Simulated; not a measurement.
# BH4 (doublet): PBE, BLYP, r2SCAN, B97M-V, PBE0, B3LYP, wB97M-V, B2PLYP over vertical spin and charge gaps, def2-QZVPP

Aim: run BH4 (doublet) with these functionals over vertical spin and charge gaps, and hold them against the top wave-function level at the same points.

Program: an electronic-structure code, Gaussian basis. Level of theory: def2-QZVPP, all electrons in the functionals, frozen cores in the correlation of double hybrids and RPA. These are calculated values, not measurements.

Plan: PBE, BLYP, r2SCAN, B97M-V, PBE0, B3LYP, wB97M-V, B2PLYP, at charge 0, doublet; charge 0, quartet; charge 1, singlet; charge 1, triplet.

2 further runs of the same task are left out: 2 set aside as unsound or not needed. Runs told in other sessions of the task aren't counted.

## (1) The geometry

The geometry is a PBE0/def2-TZVP stationary point (not a proven minimum).

5 atoms, charge 0, spin multiplicity 2.

Atoms are counted from 1 here; the program's logs count them from 0.

Bond lengths: B1–H2 1.220 Å, B1–H3 1.220 Å, B1–H4 1.220 Å, B1–H5 1.220 Å. Angles: H2–B1–H3 96.8°, H2–B1–H4 96.8°, H2–B1–H5 139.9°, H3–B1–H4 139.9°, H3–B1–H5 96.8°, H4–B1–H5 96.8°.

As a file:

```xyz
5

B     0.00000    0.00000    0.00000
H     0.41469    0.81249    0.81065
H    -0.42433   -0.80769    0.81046
H    -0.41281    0.80865   -0.81544
H     0.42245   -0.81345   -0.80567
```

No dispersion term is added; B97M-V, wB97M-V hold VV10 nonlocal correlation. B3LYP takes the VWN-RPA correlation.

The geometry shown and the zero of energy belong to the point charge 0, doublet. The yardstick, UCCSD(T), and other wave-function levels (R restricted, U unrestricted, valence and pair active spaces) come from earlier runs.

## (2) PBE, charge 0, doublet

in.yaml

```yaml
crystal:
  periodic: [false, false, false]
  atoms:
    - {symbol: B, position_ang: [0.000000, 0.000000, 0.000000]}
    - {symbol: H, position_ang: [0.414685, 0.812495, 0.810653]}
    - {symbol: H, position_ang: [-0.424327, -0.807694, 0.810461]}
    - {symbol: H, position_ang: [-0.412812, 0.808646, -0.815443]}
    - {symbol: H, position_ang: [0.422454, -0.813448, -0.805671]}
basis:
  gaussian: {orbitals: "def2-QZVPP.json"}
magnetization: {spin_polarized: true, initial_magnetization: 1}
hamiltonian: {xc: {name: PBE}}
output: {orbitals: {seedname: orbitals}}
```

On the command line:

```sh
dft run in.yaml --threads 1 --pin off --events-out ev --progress --plain --max-ram 2393MiB
```

What it wrote:

```text
Functional definition: PBE
  name "PBE"
  cite "Perdew, Burke & Ernzerhof, Phys. Rev. Lett. 77, 3865 (1996) doi:10.1103/PhysRevLett.77.3865"
  parent pbe
  parameter kappa = 0.804
  parameter beta = 0.06672455060314922
  exchange = pbe_x(kappa = kappa, mu = beta*pi^2/3)
  correlation = pbe_c(beta = beta)
457 factors; their error is unknown
mean field evaluation 1: about -734.0787 eV, gradient 2.2e1 eV
mean field evaluation 2: about -733.7882 eV, gradient 2.2e1 eV
mean field evaluation 4: about -737.2309 eV, gradient 8.7e-2 eV
mean field evaluation 8: about -737.2288 eV, gradient 2.4e-3 eV
mean field -737.22884294 eV, -27.0926602664 hartree, gradient 7.3e-5 eV, S^2 0.752481; 0 other end points of the search recorded, 0 dependent functions left out
reference -737.22889000 eV, -27.0926619959 hartree; 5, 4 occupied and 172, 173 virtual orbitals, 457 factors
Total energy: -737.22889000 eV, -27.0926619959 hartree
```

It took 2.1 s on 1 thread of Arm Neoverse V1, shared host.

From the report: ⟨S²⟩ of the determinant 0.752 (pure doublet: 0.75).

## (3) PBE, charge 0, quartet

in.yaml, as its differences from that of step 2:

```diff
@@ -10,3 +10,3 @@
   gaussian: {orbitals: "def2-QZVPP.json"}
-magnetization: {spin_polarized: true, initial_magnetization: 1}
+magnetization: {spin_polarized: true, initial_magnetization: 3}
 hamiltonian: {xc: {name: PBE}}
```

The command is unchanged.

What it wrote, shortened:

```text
Functional definition: PBE
  name "PBE"
  cite "Perdew, Burke & Ernzerhof, Phys. Rev. Lett. 77, 3865 (1996) doi:10.1103/PhysRevLett.77.3865"
  parent pbe
[...]
457 factors; their error is unknown
[...]
mean field -729.03677460 eV, -26.7916073078 hartree, gradient 4.5e-6 eV, S^2 3.755675; 7 other end points of the search recorded, 0 dependent functions left out
reference -729.03682519 eV, -26.7916091670 hartree; 6, 3 occupied and 171, 174 virtual orbitals, 457 factors
Total energy: -729.03682519 eV, -26.7916091670 hartree
```

Wall time 18 s (1 thread of Arm Neoverse V1, shared host); peak memory 0.29 GiB.

From the report: ⟨S²⟩ of the determinant 3.756 (pure quartet: 3.75).

From charge 0, doublet: +8.192 eV.

## (4) PBE, charge 1, singlet

in.yaml, as its differences from that of step 3:

```diff
@@ -10,3 +10,4 @@
   gaussian: {orbitals: "def2-QZVPP.json"}
-magnetization: {spin_polarized: true, initial_magnetization: 3}
+total_charge: 1
+magnetization: {spin_polarized: true, initial_magnetization: 0}
 hamiltonian: {xc: {name: PBE}}
```

The command is unchanged.

What it wrote, shortened:

```text
Functional definition: PBE
  name "PBE"
  cite "Perdew, Burke & Ernzerhof, Phys. Rev. Lett. 77, 3865 (1996) doi:10.1103/PhysRevLett.77.3865"
  parent pbe
[...]
457 factors; their error is unknown
[...]
mean field -726.47289340 eV, -26.6973864115 hartree, gradient 2.5e-6 eV, S^2 0.000000; 1 other end points of the search recorded, 0 dependent functions left out
reference -726.47292605 eV, -26.6973876112 hartree; 4, 4 occupied and 173, 173 virtual orbitals, 457 factors
Total energy: -726.47292605 eV, -26.6973876112 hartree
```

It took 2.5 s on 1 thread of Arm Neoverse V1, shared host.

From the report: ⟨S²⟩ of the determinant 0.000 (pure singlet: 0.00).

From charge 0, doublet: +10.756 eV.

## (5) PBE, charge 1, triplet

in.yaml, as its differences from that of step 4:

```diff
@@ -11,3 +11,3 @@
 total_charge: 1
-magnetization: {spin_polarized: true, initial_magnetization: 0}
+magnetization: {spin_polarized: true, initial_magnetization: 2}
 hamiltonian: {xc: {name: PBE}}
```

Same command.

What it wrote, shortened:

```text
Functional definition: PBE
  name "PBE"
  cite "Perdew, Burke & Ernzerhof, Phys. Rev. Lett. 77, 3865 (1996) doi:10.1103/PhysRevLett.77.3865"
  parent pbe
[...]
457 factors; their error is unknown
[...]
mean field -724.34423424 eV, -26.6191596303 hartree, gradient 9.8e-6 eV, S^2 2.005236; 8 other end points of the search recorded, 0 dependent functions left out
reference -724.34427091 eV, -26.6191609779 hartree; 5, 3 occupied and 172, 174 virtual orbitals, 457 factors
Total energy: -724.34427091 eV, -26.6191609779 hartree
```

It took 9.5 s on 1 thread of Arm Neoverse V1, shared host.

From the report: ⟨S²⟩ of the determinant 2.005 (pure triplet: 2.00).

From charge 0, doublet: +12.885 eV.

## (6) BLYP, charge 0, doublet

in.yaml, as its differences from that of step 5:

```diff
@@ -10,5 +10,3 @@
   gaussian: {orbitals: "def2-QZVPP.json"}
-total_charge: 1
-magnetization: {spin_polarized: true, initial_magnetization: 2}
-hamiltonian: {xc: {name: PBE}}
-output: {orbitals: {seedname: orbitals}}
+magnetization: {spin_polarized: true, initial_magnetization: 1}
+hamiltonian: {xc: {name: BLYP}}
```

Launched as before.

What it wrote, shortened:

```text
Functional definition: BLYP
  name "BLYP"
  cite "Becke, Phys. Rev. A 38, 3098 (1988) doi:10.1103/PhysRevA.38.3098"
  cite "Lee, Yang & Parr, Phys. Rev. B 37, 785 (1988) doi:10.1103/PhysRevB.37.785"
[...]
457 factors; their error is unknown
[...]
mean field -738.09534295 eV, -27.1245035544 hartree, gradient 4.2e-5 eV, S^2 0.752454; 0 other end points of the search recorded, 0 dependent functions left out
reference -738.09565435 eV, -27.1245149980 hartree; 5, 4 occupied and 172, 173 virtual orbitals, 457 factors
Total energy: -738.09565435 eV, -27.1245149980 hartree
```

Wall time 2.6 s (1 thread of Arm Neoverse V1, shared host).

From the report: ⟨S²⟩ of the determinant 0.752 (pure doublet: 0.75).

## (7) BLYP, charge 0, quartet

in.yaml, as its differences from that of step 6:

```diff
@@ -10,3 +10,3 @@
   gaussian: {orbitals: "def2-QZVPP.json"}
-magnetization: {spin_polarized: true, initial_magnetization: 1}
+magnetization: {spin_polarized: true, initial_magnetization: 3}
 hamiltonian: {xc: {name: BLYP}}
```

Launched as before.

What it wrote, shortened:

```text
Functional definition: BLYP
  name "BLYP"
  cite "Becke, Phys. Rev. A 38, 3098 (1988) doi:10.1103/PhysRevA.38.3098"
  cite "Lee, Yang & Parr, Phys. Rev. B 37, 785 (1988) doi:10.1103/PhysRevB.37.785"
[...]
457 factors; their error is unknown
[...]
mean field -729.80082673 eV, -26.8196857056 hartree, gradient 3.5e-6 eV, S^2 3.755598; 7 other end points of the search recorded, 0 dependent functions left out
reference -729.80114928 eV, -26.8196975592 hartree; 6, 3 occupied and 171, 174 virtual orbitals, 457 factors
Total energy: -729.80114928 eV, -26.8196975592 hartree
```

Wall time 15 s (1 thread of Arm Neoverse V1, shared host); peak memory 0.29 GiB.

From the report: ⟨S²⟩ of the determinant 3.756 (pure quartet: 3.75).

From charge 0, doublet: +8.295 eV.

## (8) BLYP, charge 1, singlet

in.yaml, as its differences from that of step 7:

```diff
@@ -10,3 +10,4 @@
   gaussian: {orbitals: "def2-QZVPP.json"}
-magnetization: {spin_polarized: true, initial_magnetization: 3}
+total_charge: 1
+magnetization: {spin_polarized: true, initial_magnetization: 0}
 hamiltonian: {xc: {name: BLYP}}
```

Same command.

What it wrote, shortened:

```text
Functional definition: BLYP
  name "BLYP"
  cite "Becke, Phys. Rev. A 38, 3098 (1988) doi:10.1103/PhysRevA.38.3098"
  cite "Lee, Yang & Parr, Phys. Rev. B 37, 785 (1988) doi:10.1103/PhysRevB.37.785"
[...]
457 factors; their error is unknown
[...]
mean field -727.43818283 eV, -26.7328601437 hartree, gradient 5.0e-6 eV, S^2 0.000000; 1 other end points of the search recorded, 0 dependent functions left out
reference -727.43842708 eV, -26.7328691198 hartree; 4, 4 occupied and 173, 173 virtual orbitals, 457 factors
Total energy: -727.43842708 eV, -26.7328691198 hartree
```

It took 2.9 s on 1 thread of Arm Neoverse V1, shared host.

From the report: ⟨S²⟩ of the determinant 0.000 (pure singlet: 0.00).

From charge 0, doublet: +10.657 eV.

## (9) BLYP, charge 1, triplet

in.yaml, as its differences from that of step 8:

```diff
@@ -11,3 +11,3 @@
 total_charge: 1
-magnetization: {spin_polarized: true, initial_magnetization: 0}
+magnetization: {spin_polarized: true, initial_magnetization: 2}
 hamiltonian: {xc: {name: BLYP}}
```

Same command.

What it wrote, shortened:

```text
Functional definition: BLYP
  name "BLYP"
  cite "Becke, Phys. Rev. A 38, 3098 (1988) doi:10.1103/PhysRevA.38.3098"
  cite "Lee, Yang & Parr, Phys. Rev. B 37, 785 (1988) doi:10.1103/PhysRevB.37.785"
[...]
457 factors; their error is unknown
[...]
mean field -725.26332266 eV, -26.6529355064 hartree, gradient 9.3e-6 eV, S^2 2.005391; 8 other end points of the search recorded, 0 dependent functions left out
reference -725.26357290 eV, -26.6529447028 hartree; 5, 3 occupied and 172, 174 virtual orbitals, 457 factors
Total energy: -725.26357290 eV, -26.6529447028 hartree
```

Wall time 10 s (1 thread of Arm Neoverse V1, shared host).

From the report: ⟨S²⟩ of the determinant 2.005 (pure triplet: 2.00).

From charge 0, doublet: +12.832 eV.

## (10) r2SCAN, charge 0, doublet

in.yaml, as its differences from that of step 9:

```diff
@@ -10,4 +10,3 @@
   gaussian: {orbitals: "def2-QZVPP.json"}
-total_charge: 1
-magnetization: {spin_polarized: true, initial_magnetization: 2}
-hamiltonian: {xc: {name: BLYP}}
+magnetization: {spin_polarized: true, initial_magnetization: 1}
+hamiltonian: {xc: {name: r2SCAN}}
```

The command is unchanged.

What it wrote, shortened:

```text
Functional definition: r2SCAN
  name "r2SCAN"
  cite "Furness, Kaplan, Ning, Perdew & Sun, J. Phys. Chem. Lett. 11, 8208 (2020) doi:10.1021/acs.jpclett.0c02405"
  cite "Furness, Kaplan, Ning, Perdew & Sun, J. Phys. Chem. Lett. 11, 9248 (2020) doi:10.1021/acs.jpclett.0c03077"
  parent r2scan
[...]
457 factors; their error is unknown
[...]
mean field -738.10200405 eV, -27.1247483452 hartree, gradient 6.5e-5 eV, S^2 0.756111; 0 other end points of the search recorded, 0 dependent functions left out
reference -738.10202191 eV, -27.1247490016 hartree; 5, 4 occupied and 172, 173 virtual orbitals, 457 factors
Total energy: -738.10202191 eV, -27.1247490016 hartree
```

It took 3.9 s on 1 thread of Arm Neoverse V1, shared host.

From the report: ⟨S²⟩ of the determinant 0.756 (pure doublet: 0.75).

## (11) r2SCAN, charge 0, quartet

in.yaml, as its differences from that of step 10:

```diff
@@ -10,3 +10,3 @@
   gaussian: {orbitals: "def2-QZVPP.json"}
-magnetization: {spin_polarized: true, initial_magnetization: 1}
+magnetization: {spin_polarized: true, initial_magnetization: 3}
 hamiltonian: {xc: {name: r2SCAN}}
```

The command is unchanged.

What it wrote, shortened:

```text
Functional definition: r2SCAN
  name "r2SCAN"
  cite "Furness, Kaplan, Ning, Perdew & Sun, J. Phys. Chem. Lett. 11, 8208 (2020) doi:10.1021/acs.jpclett.0c02405"
  cite "Furness, Kaplan, Ning, Perdew & Sun, J. Phys. Chem. Lett. 11, 9248 (2020) doi:10.1021/acs.jpclett.0c03077"
  parent r2scan
[...]
457 factors; their error is unknown
[...]
mean field -729.88291685 eV, -26.8227024620 hartree, gradient 2.4e-6 eV, S^2 3.754099; 3 other end points of the search recorded, 0 dependent functions left out
reference -729.88293724 eV, -26.8227032112 hartree; 6, 3 occupied and 171, 174 virtual orbitals, 457 factors
Total energy: -729.88293724 eV, -26.8227032112 hartree
```

It took 19 s on 1 thread of Arm Neoverse V1, shared host; peak memory 0.28 GiB.

From the report: ⟨S²⟩ of the determinant 3.754 (pure quartet: 3.75).

From charge 0, doublet: +8.219 eV.

## (12) r2SCAN, charge 1, singlet

in.yaml, as its differences from that of step 11:

```diff
@@ -10,3 +10,4 @@
   gaussian: {orbitals: "def2-QZVPP.json"}
-magnetization: {spin_polarized: true, initial_magnetization: 3}
+total_charge: 1
+magnetization: {spin_polarized: true, initial_magnetization: 0}
 hamiltonian: {xc: {name: r2SCAN}}
```

Same command.

What it wrote, shortened:

```text
Functional definition: r2SCAN
  name "r2SCAN"
  cite "Furness, Kaplan, Ning, Perdew & Sun, J. Phys. Chem. Lett. 11, 8208 (2020) doi:10.1021/acs.jpclett.0c02405"
  cite "Furness, Kaplan, Ning, Perdew & Sun, J. Phys. Chem. Lett. 11, 9248 (2020) doi:10.1021/acs.jpclett.0c03077"
  parent r2scan
[...]
457 factors; their error is unknown
[...]
mean field -727.18351717 eV, -26.7235013533 hartree, gradient 5.2e-6 eV, S^2 0.000000; 2 other end points of the search recorded, 0 dependent functions left out
reference -727.18352806 eV, -26.7235017537 hartree; 4, 4 occupied and 173, 173 virtual orbitals, 457 factors
Total energy: -727.18352806 eV, -26.7235017537 hartree
```

Wall time 5.5 s (1 thread of Arm Neoverse V1, shared host).

From the report: ⟨S²⟩ of the determinant 0.000 (pure singlet: 0.00).

From charge 0, doublet: +10.918 eV.

## (13) r2SCAN, charge 1, triplet

in.yaml, as its differences from that of step 12:

```diff
@@ -11,3 +11,3 @@
 total_charge: 1
-magnetization: {spin_polarized: true, initial_magnetization: 0}
+magnetization: {spin_polarized: true, initial_magnetization: 2}
 hamiltonian: {xc: {name: r2SCAN}}
```

Launched as before.

What it wrote, shortened:

```text
Functional definition: r2SCAN
  name "r2SCAN"
  cite "Furness, Kaplan, Ning, Perdew & Sun, J. Phys. Chem. Lett. 11, 8208 (2020) doi:10.1021/acs.jpclett.0c02405"
  cite "Furness, Kaplan, Ning, Perdew & Sun, J. Phys. Chem. Lett. 11, 9248 (2020) doi:10.1021/acs.jpclett.0c03077"
  parent r2scan
[...]
457 factors; their error is unknown
[...]
mean field -725.16557458 eV, -26.6493433308 hartree, gradient 9.3e-6 eV, S^2 2.011468; 7 other end points of the search recorded, 0 dependent functions left out
reference -725.16558621 eV, -26.6493437584 hartree; 5, 3 occupied and 172, 174 virtual orbitals, 457 factors
Total energy: -725.16558621 eV, -26.6493437584 hartree
```

Run time: 27 s. Hardware: 1 thread of Arm Neoverse V1, shared host; peak memory 0.29 GiB.

From the report: ⟨S²⟩ of the determinant 2.011 (pure triplet: 2.00).

From charge 0, doublet: +12.936 eV.

[end of part 1 of 3]
